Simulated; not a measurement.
**H3O (doublet): inputs that go wrong at distance H1–H2 along a hydrogen transfer = 0.957 Å**

1 input is run for H3O (doublet) as typed; the log has to tell whether the result can be used and what must change.

Method: the settings change from run to run; program: unnamed code, Gaussian basis.

6 further runs of the same task are left out: 6 that didn't finish.

### Step 1. The system

The geometry derives from fragments relaxed apart (PBE0/def2-TZVP) and kept rigid, so it is no stationary point. A hydrogen atom is moved between rigid fragments.

4 atoms, charge 0, spin multiplicity 2.

Atoms are counted from 1 here; the program's logs count them from 0.

Bond lengths: O3–H4 0.973 Å.

### Step 2. Attempt 1

The input, in.yaml:

```yaml
crystal:
  periodic: [false, false, false]
  atoms:
    - {symbol: H, position_ang: [-2.056845, 0.049803, 0.000000]}
    - {symbol: H, position_ang: [-1.099845, 0.049803, 0.000000]}
    - {symbol: O, position_ang: [0.172155, 0.049803, 0.000000]}
    - {symbol: H, position_ang: [0.424014, -0.890147, 0.000000]}
basis:
  gaussian: {orbitals: 6-31G, fitting: {mean_field: def2-universal-jkfit}}
magnetization: {spin_polarized: false, initial_magnetization: 1}
correlation: {method: fic_mrcisd_q, electrons: all, active_space: {window: {electrons: 2, orbitals: 1}}}
accuracy: high
```

Started as:

```sh
dft run in.yaml --threads 1 --pin off --events-out ev --progress --plain --max-ram 2393MiB
```

Standard output:

```text
Functional definition: HF
  name "HF"
  cite "Fock, Z. Phys. 61, 126 (1930) doi:10.1007/BF01340294"
  parent pbe
  exchange = exact_x
  correlation = 0
131 factors; integrals over basis functions are off by at most 6.9e-2 eV
mean field evaluation 1: about -2077.6899 eV, gradient 2.6e1 eV
mean field evaluation 2: about -2078.3654 eV, gradient 2.5e1 eV
mean field evaluation 4: about -2079.6920 eV, gradient 1.4e0 eV
mean field evaluation 8: about -2079.8086 eV, gradient 3.1e-3 eV
mean field evaluation 16: about -2079.3242 eV, gradient 5.4e-1 eV
mean field evaluation 32: about -2079.2856 eV, gradient 2.5e-8 eV
mean field -2079.80864966 eV, -76.4315581302 hartree, gradient 1.1e-8 eV, S^2 0.750000; 6 other end points of the search recorded, 0 dependent functions left out
reference -2079.80864966 eV, -76.4315581302 hartree; 6, 5 occupied and 9, 10 virtual orbitals, 131 factors
Error: 2 electrons in 1 orbitals form no window around the highest filled level of the reference
```

It took 0.12 s on 1 thread of Arm Neoverse V1, shared host.

What is wrong: The run stopped with an error. The active window can't be built from these electrons and orbitals. To mend it, choose counts that fit the spin, the electrons and the basis.

### Step 3. Summary

| attempt | level | ended | cause | time |
| --- | --- | --- | --- | --- |
| 1 | MRCISD+Q(2,1)/6-31G | stopped by an error | the active window can't be built from these electrons and orbitals | 0.12 s |

1 stopped by an error.
